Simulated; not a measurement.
Q: Cu (fcc (Cu type), space group No. 225) is relaxed with DFT-PBEsol with PAW potentials. What lattice parameters of the conventional cell result?

A: a = 3.564 Å.

Measured, for comparison: a (Å) 3.595 [static lattice; 0 K; as given in Gábor I. Csonka, John P. Perdew, Adrienn Ruzsinszky et al., Physical Review B (2009), arXiv:0903.4037] against 3.564. The calculation is for a static lattice.

Space group Fm-3m (fcc (Cu type)). The cell was relaxed with PBEsol under the symmetry of its start. No spin polarisation was allowed.

Potentials: the later of the program's two PAW sets.
